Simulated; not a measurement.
# BH₃S (triplet): from Hartree-Fock to the top rungs at distance B1–H4 along a hydrogen transfer = 1.194 Å, cc-pVDZ, part 2 of 2

Gaussian basis; cc-pVDZ, core rule «outside noble gas», up to 6 orbitals frozen. The steps go on from the part before.

**8. CCSDT(Q) on UHF**

in.yaml

```yaml
crystal:
  periodic: [false, false, false]
  atoms:
    - {symbol: B, position_ang: [-2.078994, 0.000000, 0.000000]}
    - {symbol: H, position_ang: [-2.675727, 1.033571, 0.000000]}
    - {symbol: H, position_ang: [-2.675727, -1.033571, 0.000000]}
    - {symbol: H, position_ang: [-0.885528, 0.000000, 0.000000]}
    - {symbol: S, position_ang: [0.897006, 0.000000, 0.000000]}
basis:
  gaussian: {orbitals: cc-pVDZ}
magnetization: {spin_polarized: true, initial_magnetization: 2}
correlation: {method: ccsdt_q, electrons: outside_noble_gas}
```

Run with:

```console
> dft run in.yaml --threads 1 --pin off --events-out ev --progress --plain --max-ram 2393MiB
```

Log (excerpt; [...] marks lines left out):

```text
Functional definition: HF
  name "HF"
  cite "Fock, Z. Phys. 61, 126 (1930) doi:10.1007/BF01340294"
  parent pbe
[...]
872 factors; integrals over basis functions are off by at most 2.0e-7 eV
[...]
mean field -11533.74139760 eV, -423.8571785112 hartree, gradient 3.9e-6 eV, S^2 2.012964; 12 other end points of the search recorded, 0 dependent functions left out
determinant -11533.74139760 eV, -423.8571785112 hartree, with singles and doubles -11539.94541328 eV, -424.0851718821 hartree
determinant -11533.70236788 eV, -423.8557441953 hartree, with singles and doubles -11539.90253993 eV, -424.0835963157 hartree
determinant -11532.69880133 eV, -423.8188638047 hartree, with singles and doubles -11538.90651517 eV, -424.0469930808 hartree
determinant -11533.74139760 eV, -423.8571785112 hartree, with singles and doubles -11539.94546694 eV, -424.0851738541 hartree
determinant -11533.70236788 eV, -423.8557441953 hartree, with singles and doubles -11539.90249404 eV, -424.0835946293 hartree
6 core orbitals not correlated: weight in the atoms' cores, before any rotation towards them, 1.000 or more for the frozen orbitals, at most 0.000 for the correlated occupied ones
reference -11533.74139760 eV, -423.8571785112 hartree; 7, 5 occupied and 34, 36 virtual orbitals, 872 factors
second order -5.06426450 eV of doubles, -0.00000000 eV of singles
cycle   1  -5.92158132 eV  change   -8.6e-1 eV  update   6.6e-2
[...]
cycle  19  -6.33050645 eV  change   -3.9e-7 eV  update   1.2e-6
perturbative correction -0.00585011 eV, -0.0002149875 hartree
Total energy: -11540.07775416 eV, -424.0900353197 hartree
```

It took 41 s on 1 thread of Intel Xeon Platinum 8488C, shared host; peak memory 0.58 GiB.

From the report: ⟨S²⟩ of the determinant 2.013 (pure triplet: 2.00); correlation -6.3364 eV; T1 0.012; largest double amplitude 0.04.

**9. CASSCF and MRCISD+Q, 4 electrons in 4 orbitals**

Edit in.yaml of step 8 so:

```diff
@@ -10,3 +10,3 @@
   gaussian: {orbitals: cc-pVDZ}
-magnetization: {spin_polarized: true, initial_magnetization: 2}
-correlation: {method: ccsdt_q, electrons: outside_noble_gas}
+magnetization: {spin_polarized: false, initial_magnetization: 2}
+correlation: {method: fic_mrcisd_q, electrons: outside_noble_gas, active_space: {window: {electrons: 4, orbitals: 4}}}
```

Same command.

Log (excerpt; [...] marks lines left out):

```text
Functional definition: HF
  name "HF"
  cite "Fock, Z. Phys. 61, 126 (1930) doi:10.1007/BF01340294"
  parent pbe
[...]
454 factors; integrals over basis functions are off by at most 1.8e-3 eV
[...]
mean field -11533.59137527 eV, -423.8516652921 hartree, gradient 2.8e-6 eV, S^2 2.000000; 12 other end points of the search recorded, 0 dependent functions left out
reference -11533.59137527 eV, -423.8516652921 hartree; 13, 11 occupied and 34, 36 virtual orbitals, 454 factors
state -11533.96904110 eV, -423.8655442556 hartree
contracted CI cycle   1: correlation 0.00000000 eV, 0.0000000000 hartree, residual 1.88e1 eV
contracted CI cycle   2: correlation -5.42935705 eV, -0.1995251913 hartree, residual 2.62e0 eV
contracted CI cycle   3: correlation -5.54244238 eV, -0.2036810007 hartree, residual 5.97e-1 eV
contracted CI cycle   4: correlation -5.54827243 eV, -0.2038952511 hartree, residual 1.56e-1 eV
contracted CI cycle   5: correlation -5.54872947 eV, -0.2039120471 hartree, residual 5.33e-2 eV
contracted CI cycle   6: correlation -5.54878882 eV, -0.2039142280 hartree, residual 1.93e-2 eV
contracted CI cycle   7: correlation -5.54879693 eV, -0.2039145260 hartree, residual 6.72e-3 eV
contracted CI cycle   8: correlation -5.54879781 eV, -0.2039145585 hartree, residual 2.25e-3 eV
contracted CI cycle   9: correlation -5.54879791 eV, -0.2039145620 hartree, residual 7.13e-4 eV
state -11533.96904110 eV, -423.8655442556 hartree; corrected -11540.05713427 eV, -424.0892775527 hartree
Total energy: -11540.05713427 eV, -424.0892775527 hartree
```

It took 2.5 s on 1 thread of Intel Xeon Platinum 8488C, shared host.

From the report: 18 determinants; active occupations 1.98, 1.00, 1.00, 0.02.

**10. CASSCF and NEVPT2, 4 electrons in 4 orbitals**

Edit in.yaml of step 9 so:

```diff
@@ -11,2 +11,2 @@
 magnetization: {spin_polarized: false, initial_magnetization: 2}
-correlation: {method: fic_mrcisd_q, electrons: outside_noble_gas, active_space: {window: {electrons: 4, orbitals: 4}}}
+correlation: {method: sc_nevpt2, electrons: outside_noble_gas, active_space: {window: {electrons: 4, orbitals: 4}}}
```

Launched as before.

Log (excerpt; [...] marks lines left out):

```text
Functional definition: HF
  name "HF"
  cite "Fock, Z. Phys. 61, 126 (1930) doi:10.1007/BF01340294"
  parent pbe
[...]
454 factors; integrals over basis functions are off by at most 1.8e-3 eV
[...]
mean field -11533.59137527 eV, -423.8516652921 hartree, gradient 2.8e-6 eV, S^2 2.000000; 12 other end points of the search recorded, 0 dependent functions left out
reference -11533.59137527 eV, -423.8516652921 hartree; 13, 11 occupied and 34, 36 virtual orbitals, 454 factors
state -11533.96904110 eV, -423.8655442556 hartree
state -11533.96904110 eV, -423.8655442556 hartree; corrected -11538.80807740 eV, -424.0433755593 hartree
Total energy: -11538.80807740 eV, -424.0433755593 hartree
```

Wall time 2.4 s (1 thread of Intel Xeon Platinum 8488C, shared host).

From the report: 18 determinants; active occupations 1.98, 1.00, 1.00, 0.02.

**11. CASSCF and NEVPT2, 12 electrons in 11 orbitals**

Edit in.yaml of step 10 so:

```diff
@@ -11,2 +11,2 @@
 magnetization: {spin_polarized: false, initial_magnetization: 2}
-correlation: {method: sc_nevpt2, electrons: outside_noble_gas, active_space: {window: {electrons: 4, orbitals: 4}}}
+correlation: {method: sc_nevpt2, electrons: outside_noble_gas, active_space: {window: {electrons: 12, orbitals: 11}, shells: [{species: B, l: s, shell: 2}, {species: B, l: p, shell: 2}, {species: H, l: s, shell: 1}, {species: S, l: s, shell: 3}, {species: S, l: p, shell: 3}]}}
```

Launched as before.

Log (excerpt; [...] marks lines left out):

```text
Functional definition: HF
  name "HF"
  cite "Fock, Z. Phys. 61, 126 (1930) doi:10.1007/BF01340294"
  parent pbe
[...]
872 factors; integrals over basis functions are off by at most 2.0e-7 eV
[...]
mean field -11533.59139178 eV, -423.8516658991 hartree, gradient 2.9e-6 eV, S^2 2.000000; 12 other end points of the search recorded, 0 dependent functions left out
reference -11533.59139178 eV, -423.8516658991 hartree; 13, 11 occupied and 34, 36 virtual orbitals, 872 factors
state -11535.05972831 eV, -423.9056262710 hartree
state -11535.05972831 eV, -423.9056262710 hartree; corrected -11538.72840078 eV, -424.0404474977 hartree
Total energy: -11538.72840078 eV, -424.0404474977 hartree
Checks for a lower state left out: starts, orbital_swaps
```

Wall time 16 s (1 thread of Intel Xeon Platinum 8488C, shared host).

From the report: 53,728 determinants; active occupations 2.00, 2.00, 1.98, 1.98, 1.97, 1.00, 1.00, 0.02, 0.02, 0.02, 0.01.

**12. How many determinants matter**

Natural occupations of the CASSCF valence state about the gap (report; correlated orbitals 3 to 11): 1.984, 1.980, 1.974, 1.002, 1.000, 0.020, 0.017, 0.017, 0.009. The count of effectively unpaired electrons, Σ n²(2 − n)², is 2.01; a single determinant of this spin has 2.

**13. All levels against the top one**

The yardstick is UCCSDT(Q), where the cluster series has nearly closed. Rows without a time come out of other runs: HF, MP2 and CCSD of CCSD(T), CCSDT of CCSDT(Q), CASSCF and MRCISD of the multireference runs.

Differences are taken before rounding.

| method | energy from the lowest RHF (kcal/mol) | from UCCSDT(Q) (kcal/mol) | time |
| --- | --- | --- | --- |
| RHF | 0.00 | +149.58 |  |
| UHF | -3.46 | +146.12 |  |
| RMP2 | -120.75 | +28.83 |  |
| UMP2 | -120.24 | +29.34 |  |
| CISD | -135.62 | +13.96 | 4.5 s |
| RCCSD | -146.46 | +3.12 |  |
| UCCSD | -146.53 | +3.05 |  |
| RCCSD(T) | -148.92 | +0.66 | 6.5 s |
| UCCSD(T) | -148.93 | +0.65 | 4.9 s |
| BCCD(T) | -148.92 | +0.66 | 5.5 s |
| RCCSDT | -149.44 | +0.14 |  |
| UCCSDT | -149.44 | +0.13 |  |
| RCCSDT(Q) | -149.57 | +0.01 | 48 s |
| UCCSDT(Q) | -149.58 | 0 | 41 s |
| CASSCF pair | -8.71 | +140.87 |  |
| NEVPT2 pair | -120.30 | +29.28 | 2.4 s |
| MRCISD pair | -136.67 | +12.91 |  |
| MRCISD+Q pair | -149.10 | +0.48 | 2.5 s |
| CASSCF valence | -33.86 | +115.72 |  |
| NEVPT2 valence | -118.46 | +31.12 | 16 s |

Among the levels timed on like hardware and quicker than the yardstick, those that no quicker one beats, quickest first: NEVPT2 pair (2.4 s, +29.28 kcal/mol); MRCISD+Q pair (2.5 s, +0.48 kcal/mol).

**14. Outcome**

The summary covers parts 1 to 2.

| quantity | value |
| --- | --- |
| UCCSDT(Q) below the RHF energy | -6.4864 eV |
| RMP2 from UCCSDT(Q) | +28.83 kcal/mol |
| UMP2 from UCCSDT(Q) | +29.34 kcal/mol |
| RCCSD from UCCSDT(Q) | +3.12 kcal/mol |
| RCCSD(T) from UCCSDT(Q) | +0.66 kcal/mol |
| UCCSD(T) from UCCSDT(Q) | +0.65 kcal/mol |
| RCCSDT(Q) from UCCSDT(Q) | +0.01 kcal/mol |
| NEVPT2 pair from UCCSDT(Q) | +29.28 kcal/mol |
| MRCISD+Q pair from UCCSDT(Q) | +0.48 kcal/mol |
| NEVPT2 valence from UCCSDT(Q) | +31.12 kcal/mol |
| levels within 1 kcal/mol (43 meV) | RCCSD(T), UCCSD(T), BCCD(T), RCCSDT, UCCSDT, RCCSDT(Q), MRCISD+Q pair |
| T1 diagnostic | 0.016 |
| effectively unpaired electrons | 2.01 |

What this shows: RCCSD(T) lands +0.66 kcal/mol from the yardstick (0.4 % of the correlation energy). One determinant dominates. Of the multireference levels listed MRCISD+Q pair comes nearest in total energy (+0.48 kcal/mol), which doesn't show that its space is the better one. These misses are within one basis, not against nature; the frozen cores of restricted and unrestricted runs differ, which can shift their rows.

For cost: MRCISD+Q pair gets within 0.48 kcal/mol in 2.5 s, where UCCSDT(Q) took 41 s; the quickest level in the cost chart, NEVPT2 pair, takes 2.4 s and misses by 29.28 kcal/mol.
